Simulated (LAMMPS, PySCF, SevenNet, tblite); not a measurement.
# Diamond-structure Si, lattice constant a

Reference value: 5.421 Å (measured, static lattice: zero-point anharmonic expansion removed; as tabulated in Mejia-Rodriguez and Trickey (2018), arXiv:1807.09216).

| level (code) | value (Å) | error (%) |
|---|---|---|
| Tersoff Si.tersoff (LAMMPS) | 5.431 | +0.18 |
| IPEA1-xTB (tblite) | 5.495 | +1.37 |
| SevenNet-0 (SevenNet) | 5.463 | +0.77 |
| SevenNet-l3i5 (SevenNet) | 5.467 | +0.85 |
| PBE (PySCF) | 5.474 ± 0.02 | +0.98 |
| Hartree–Fock (PySCF) | 5.485 ± 0.02 | +1.18 |
| MP2 (PySCF) | 5.375 ± 0.02 | -0.85 |

Leaving aside Tersoff Si.tersoff, IPEA1-xTB, which can be fitted to such values or carry a doubt: the other levels miss by 0.77 to 1.18 % in size, too close to rank given the bars of ±0.02 Å on PBE, Hartree–Fock and MP2. MP2 comes out too short, the others too long. None of these five values lies within 0.5 % of the reference, though MP2's bar reaches that far.

A ± on a computed value is a rough bar: the spread of its extrapolation, a floor set from checks against published values, or a statistical error. IPEA1-xTB: this parameter set was refitted to ionisation energies, not structures. IPEA1-xTB: the run uses a supercell at the zone centre in place of a k mesh.

Empirical potentials (Tersoff Si.tersoff) are fitted to chosen data, which need not cover the solid at hand: agreement can be built in, and what lay outside the fit can be far off. Machine-learned potentials (SevenNet-0, SevenNet-l3i5) are trained on DFT data, which may include these solids.

Differences are worked out from the printed values.
